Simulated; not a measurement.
Si2N2O in space group Cmc2_1 (No. 36; Si on 8b, N on 8b, O on 4a) is relaxed with PBEsol (plane waves, PAW). What lattice parameters of the conventional cell result?

a = 8.921 Å, b = 5.517 Å, c = 4.865 Å.

Give the free coordinates with the occupied sites.

In one choice of origin and axes:

```json
[
 {"atom": "Si", "site": "8b", "symmetry": "1", "x": "0.1766", "y": "0.1509", "z": "0.2289"},
 {"atom": "N", "site": "8b", "symmetry": "1", "x": "0.2818", "y": "0.3760", "z": "0.3838"},
 {"atom": "O", "site": "4a", "symmetry": "m..", "x": "0.0000", "y": "0.2121", "z": "0.2818"}
]
```

Is it a metal or does it have a gap at this level?

A gap of 4.94 eV, direct.

Measured, for comparison: gap (eV) 5.40 [optical gap; temperature not stated; as given in arXiv:2009.06932] against 4.94. The calculation is for a static lattice.

The first step of the workflow began from a Materials Project structure, measured or hypothetical; the Crystallography Open Database files this formula in space group No. 36, but the cells were not matched. Its standing as an ambient phase is unchecked. Symmetry was held in the PBEsol relaxation; its stability against distortions is not shown here.

Potentials: the later of the program's two PAW sets.
